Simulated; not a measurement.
# CH₂B (quartet): one geometry, many settings at distance B1–H3 = 1.204 Å, part 2 of 2

Gaussian basis; the settings change from run to run.

## 7. BCCD on UHF/6-31G

The input, in.yaml:

```yaml
crystal:
  periodic: [false, false, false]
  atoms:
    - {symbol: B, position_ang: [0.000000, -0.104832, 0.802428]}
    - {symbol: C, position_ang: [0.000000, -0.044574, -0.723222]}
    - {symbol: H, position_ang: [0.000000, 0.894880, 1.472485]}
    - {symbol: H, position_ang: [0.000000, 0.760676, -1.461216]}
basis:
  gaussian: {orbitals: 6-31G}
magnetization: {spin_polarized: true, initial_magnetization: 3}
correlation: {method: bccd, electrons: valence}
output: {forces: true}
```

Launch:

```bash
> dft run in.yaml --threads 1 --pin off --events-out ev --progress --plain --max-ram 2393MiB
```

The log of the run:

```text
Functional definition: HF
  name "HF"
  cite "Fock, Z. Phys. 61, 126 (1930) doi:10.1007/BF01340294"
  parent pbe
  exchange = exact_x
  correlation = 0
317 factors; integrals over basis functions are off by at most 2.7e-4 eV
mean field evaluation 1: about -1727.3091 eV, gradient 9.5e0 eV
mean field evaluation 2: about -1727.3104 eV, gradient 9.5e0 eV
mean field evaluation 4: about -1728.6967 eV, gradient 1.2e0 eV
mean field evaluation 8: about -1728.7300 eV, gradient 5.1e-2 eV
mean field evaluation 16: about -1728.7239 eV, gradient 4.9e-1 eV
mean field evaluation 32: about -1726.0170 eV, gradient 9.8e-1 eV
mean field -1728.73006978 eV, -63.5296582890 hartree, gradient 1.7e-6 eV, S^2 3.758233; 2 other end points of the search recorded, 0 dependent functions left out
determinant -1728.73006978 eV, -63.5296582890 hartree, with singles and doubles -1731.62403242 eV, -63.6360094545 hartree
determinant -1726.04637021 eV, -63.4310341490 hartree, with singles and doubles -1729.05967277 eV, -63.5417709757 hartree
2 core orbitals not correlated: weight in the atoms' cores, before any rotation towards them, 1.000 or more for the frozen orbitals, at most 0.000 for the correlated occupied ones
reference -1728.73006978 eV, -63.5296582890 hartree; 6, 3 occupied and 14, 17 virtual orbitals, 317 factors
second order -2.24397157 eV of doubles, -0.00000000 eV of singles
cycle   1  -2.89111143 eV  change    2.9e-3 eV  update   4.6e-3
cycle   2  -2.88981697 eV  change    1.3e-3 eV  update   1.3e-3
cycle   3  -2.88920935 eV  change    6.1e-4 eV  update   7.6e-4
cycle   4  -2.88930559 eV  change   -9.6e-5 eV  update   3.1e-4
cycle   5  -2.88939662 eV  change   -9.1e-5 eV  update   1.1e-4
cycle   6  -2.88941888 eV  change   -2.2e-5 eV  update   3.6e-5
cycle   7  -2.88943056 eV  change   -1.2e-5 eV  update   1.4e-5
cycle   8  -2.88943127 eV  change   -7.1e-7 eV  update   5.2e-6
cycle   9  -2.88943001 eV  change    1.3e-6 eV  update   2.1e-6
cycle  10  -2.88942969 eV  change    3.1e-7 eV  update   6.7e-7
the calculation of the forces begins
Total energy: -1731.61949947 eV, -63.6358428718 hartree
Atom 0 at     0.000000    -0.104832     0.802428 Å, force     0.000000    -0.208965     0.746910 eV/Å
Atom 1 at     0.000000    -0.044574    -0.723222 Å, force    -0.000000    -0.255456    -0.752718 eV/Å
Atom 2 at     0.000000     0.894880     1.472485 Å, force     0.000000     0.220476     0.190704 eV/Å
Atom 3 at     0.000000     0.760676    -1.461216 Å, force     0.000000     0.243945    -0.184896 eV/Å
Dipole moment:     0.000000     0.169812    -0.181976 e Å
```

Wall time 0.57 s (1 thread of Arm Neoverse V2, shared host).

From the report: ⟨S²⟩ of the determinant 3.758 (pure quartet: 3.75); correlation -2.8894 eV; largest double amplitude 0.03.

## 8. BCCD on UHF/cc-pVDZ

Changes to in.yaml since step 7:

```diff
@@ -8,5 +8,4 @@
 basis:
-  gaussian: {orbitals: 6-31G}
+  gaussian: {orbitals: cc-pVDZ, fitting: {mean_field: def2-universal-jkfit}}
 magnetization: {spin_polarized: true, initial_magnetization: 3}
 correlation: {method: bccd, electrons: valence}
-output: {forces: true}
```

Launched as before.

The log of the run:

```text
Functional definition: HF
  name "HF"
  cite "Fock, Z. Phys. 61, 126 (1930) doi:10.1007/BF01340294"
  parent pbe
  exchange = exact_x
  correlation = 0
186 factors; integrals over basis functions are off by at most 2.8e-1 eV
mean field evaluation 1: about -1727.9701 eV, gradient 1.0e1 eV
mean field evaluation 2: about -1729.1698 eV, gradient 4.1e0 eV
mean field evaluation 4: about -1729.4592 eV, gradient 5.8e-1 eV
mean field evaluation 8: about -1727.9705 eV, gradient 1.0e1 eV
mean field evaluation 16: about -1726.7380 eV, gradient 5.0e-1 eV
mean field evaluation 32: about -1726.7467 eV, gradient 1.0e-2 eV
mean field -1729.46835899 eV, -63.5567899171 hartree, gradient 2.8e-6 eV, S^2 3.759937; 1 other end points of the search recorded, 0 dependent functions left out
determinant -1729.46835899 eV, -63.5567899171 hartree, with singles and doubles -1734.16096760 eV, -63.7292401027 hartree
determinant -1726.74668174 eV, -63.4567701230 hartree, with singles and doubles -1731.55080944 eV, -63.6333185595 hartree
2 core orbitals not correlated: weight in the atoms' cores, before any rotation towards them, 1.000 or more for the frozen orbitals, at most 0.000 for the correlated occupied ones
reference -1729.46835899 eV, -63.5567899171 hartree; 6, 3 occupied and 30, 33 virtual orbitals, 186 factors
second order -3.83374620 eV of doubles, -0.00000000 eV of singles
cycle   1  -4.68876787 eV  change    3.8e-3 eV  update   4.1e-3
cycle   2  -4.68787429 eV  change    8.9e-4 eV  update   1.4e-3
cycle   3  -4.68741574 eV  change    4.6e-4 eV  update   8.6e-4
cycle   4  -4.68761229 eV  change   -2.0e-4 eV  update   3.9e-4
cycle   5  -4.68768999 eV  change   -7.8e-5 eV  update   1.3e-4
cycle   6  -4.68769037 eV  change   -3.8e-7 eV  update   4.7e-5
cycle   7  -4.68770287 eV  change   -1.2e-5 eV  update   2.1e-5
cycle   8  -4.68770445 eV  change   -1.6e-6 eV  update   8.2e-6
Total energy: -1734.15606344 eV, -63.7290598781 hartree
```

Wall time 0.63 s (1 thread of Arm Neoverse V2, shared host).

From the report: ⟨S²⟩ of the determinant 3.760 (pure quartet: 3.75); correlation -4.6877 eV; largest double amplitude 0.02.

## 9. MP2 on UHF/cc-pVDZ

Changes to in.yaml since step 8:

```diff
@@ -8,4 +8,7 @@
 basis:
-  gaussian: {orbitals: cc-pVDZ, fitting: {mean_field: def2-universal-jkfit}}
+  gaussian: {orbitals: cc-pVDZ}
 magnetization: {spin_polarized: true, initial_magnetization: 3}
-correlation: {method: bccd, electrons: valence}
+correlation: {method: mp2, electrons: outside_noble_gas}
+accuracy: high
+scf: {lower_state_search: full}
+output: {forces: true}
```

Same command.

The log of the run:

```text
Functional definition: HF
  name "HF"
  cite "Fock, Z. Phys. 61, 126 (1930) doi:10.1007/BF01340294"
  parent pbe
  exchange = exact_x
  correlation = 0
808 factors; integrals over basis functions are off by at most 2.7e-9 eV
mean field evaluation 1: about -1727.9693 eV, gradient 1.0e1 eV
mean field evaluation 2: about -1727.9705 eV, gradient 1.0e1 eV
mean field evaluation 4: about -1729.4339 eV, gradient 1.2e0 eV
mean field evaluation 8: about -1729.4684 eV, gradient 6.8e-2 eV
mean field evaluation 16: about -1625.7439 eV, gradient 9.1e1 eV
mean field evaluation 32: about -1727.1348 eV, gradient 1.1e1 eV
mean field evaluation 64: about -1729.3707 eV, gradient 1.8e0 eV
mean field -1729.46851978 eV, -63.5567958259 hartree, gradient 4.2e-8 eV, S^2 3.759938; 4 other end points of the search recorded, 0 dependent functions left out
2 core orbitals not correlated: weight in the atoms' cores, before any rotation towards them, 1.000 or more for the frozen orbitals, at most 0.000 for the correlated occupied ones
reference -1729.46851978 eV, -63.5567958259 hartree; 6, 3 occupied and 30, 33 virtual orbitals, 808 factors
second order -3.83753651 eV of doubles, -0.00000000 eV of singles
the calculation of the forces begins
Total energy: -1733.30605629 eV, -63.6978226917 hartree
Atom 0 at     0.000000    -0.104832     0.802428 Å, force     0.000000    -0.130986     0.486492 eV/Å
Atom 1 at     0.000000    -0.044574    -0.723222 Å, force    -0.000000    -0.290955    -0.472422 eV/Å
Atom 2 at     0.000000     0.894880     1.472485 Å, force    -0.000000     0.167140     0.147211 eV/Å
Atom 3 at     0.000000     0.760676    -1.461216 Å, force     0.000000     0.254801    -0.161280 eV/Å
Dipole moment:    -0.000000     0.189187    -0.201881 e Å
```

Wall time 0.72 s (1 thread of Arm Neoverse V2, shared host).

From the report: ⟨S²⟩ of the determinant 3.760 (pure quartet: 3.75).

## 10. BCCD on ROHF/cc-pVDZ

Changes to in.yaml since step 9:

```diff
@@ -9,6 +9,4 @@
   gaussian: {orbitals: cc-pVDZ}
-magnetization: {spin_polarized: true, initial_magnetization: 3}
-correlation: {method: mp2, electrons: outside_noble_gas}
-accuracy: high
-scf: {lower_state_search: full}
+magnetization: {spin_polarized: false, initial_magnetization: 3}
+correlation: {method: bccd, electrons: valence}
 output: {forces: true}
```

The command is unchanged.

The log of the run:

```text
Functional definition: HF
  name "HF"
  cite "Fock, Z. Phys. 61, 126 (1930) doi:10.1007/BF01340294"
  parent pbe
  exchange = exact_x
  correlation = 0
352 factors; integrals over basis functions are off by at most 1.0e-3 eV
mean field evaluation 1: about -1727.8033 eV, gradient 1.2e1 eV
mean field evaluation 2: about -1727.8043 eV, gradient 1.2e1 eV
mean field evaluation 4: about -1729.3305 eV, gradient 9.4e-1 eV
mean field evaluation 8: about -1729.3479 eV, gradient 8.9e-4 eV
mean field evaluation 16: about -1729.3466 eV, gradient 1.6e-1 eV
mean field evaluation 32: about -1726.3369 eV, gradient 1.5e0 eV
mean field -1729.34785504 eV, -63.5523614785 hartree, gradient 1.1e-6 eV, S^2 3.750000; 1 other end points of the search recorded, 0 dependent functions left out
determinant -1729.34785504 eV, -63.5523614785 hartree, with singles and doubles -1734.15946387 eV, -63.7291848417 hartree
determinant -1726.38126271 eV, -63.4433412213 hartree, with singles and doubles -1731.54679514 eV, -63.6331710368 hartree
2 core orbitals not correlated: weight in the atoms' cores, before any rotation towards them, 1.000 or more for the frozen orbitals, at most 0.000 for the correlated occupied ones
reference -1729.34785504 eV, -63.5523614785 hartree; 6, 3 occupied and 30, 33 virtual orbitals, 352 factors
second order -3.89160288 eV of doubles, -0.07444312 eV of singles
cycle   1  -4.81011784 eV  change    1.5e-3 eV  update   4.0e-3
cycle   2  -4.80897802 eV  change    1.1e-3 eV  update   1.3e-3
cycle   3  -4.80831042 eV  change    6.7e-4 eV  update   7.7e-4
cycle   4  -4.80835411 eV  change   -4.4e-5 eV  update   3.5e-4
cycle   5  -4.80842267 eV  change   -6.9e-5 eV  update   1.4e-4
cycle   6  -4.80844195 eV  change   -1.9e-5 eV  update   5.1e-5
cycle   7  -4.80845839 eV  change   -1.6e-5 eV  update   1.8e-5
cycle   8  -4.80846079 eV  change   -2.4e-6 eV  update   6.2e-6
cycle   9  -4.80845921 eV  change    1.6e-6 eV  update   2.3e-6
cycle  10  -4.80845893 eV  change    2.8e-7 eV  update   8.6e-7
the calculation of the forces begins
Total energy: -1734.15631397 eV, -63.7290690849 hartree
Atom 0 at     0.000000    -0.104832     0.802428 Å, force     0.000000    -0.238852     0.562132 eV/Å
Atom 1 at     0.000000    -0.044574    -0.723222 Å, force    -0.000000    -0.397422    -0.493106 eV/Å
Atom 2 at     0.000000     0.894880     1.472485 Å, force    -0.000000     0.263397     0.210228 eV/Å
Atom 3 at     0.000000     0.760676    -1.461216 Å, force     0.000000     0.372877    -0.279254 eV/Å
Dipole moment:    -0.000000     0.189856    -0.199733 e Å
```

It took 1.7 s on 1 thread of Arm Neoverse V2, shared host.

From the report: correlation -4.8085 eV; largest double amplitude 0.02.

## 11. The runs in one table

Where basis and cores are those of an earlier UCCSDT(Q)/cc-pVDZ run (-1734.3016 eV), and the state is the same kind, the miss against it is given.

| level | correlated | functions | energy (eV) | from UCCSDT(Q) (meV) | time |
| --- | --- | --- | --- | --- | --- |
| BCCD on ROHF/6-31G* | outside noble gas | 34 | -1733.5940 |  | 0.36 s |
| CASCI(7,6)/STO-3G |  | 12 | -1707.2439 |  | 0.06 s |
| MP2 on UHF/cc-pVDZ | outside noble gas | 38 | -1733.3060 | 995.5 | 0.15 s |
| CCSD(T)/STO-3G (on PBE0 orbitals) | valence | 12 | -1709.0512 |  | 0.69 s |
| CASSCF(5,4)/cc-pVDZ (mean of several states) |  | 38 | -1725.4477 |  | 0.57 s |
| BCCD on UHF/6-31G | valence | 22 | -1731.6195 |  | 0.57 s |
| BCCD on UHF/cc-pVDZ | valence | 38 | -1734.1561 | 145.5 | 0.63 s |
| MP2 on UHF/cc-pVDZ | outside noble gas | 38 | -1733.3061 | 995.5 | 0.72 s |
| BCCD on ROHF/cc-pVDZ | valence | 38 | -1734.1563 | 145.3 | 1.7 s |

## 12. Outcome

The summary covers parts 1 to 2.

| quantity | value |
| --- | --- |
| runs | 9 |
| quickest | CASCI(7,6)/STO-3G, 0.06 s |
| slowest | BCCD on ROHF/cc-pVDZ, 1.7 s |

In words: Total energies in different bases, with other cores or another treatment of relativity can't be set against each other. BCCD on ROHF/cc-pVDZ took 28 times as long as CASCI(7,6)/STO-3G; the jobs differ in more than the method. Among the correlated runs with a miss given, it spans +145 to +996 meV.
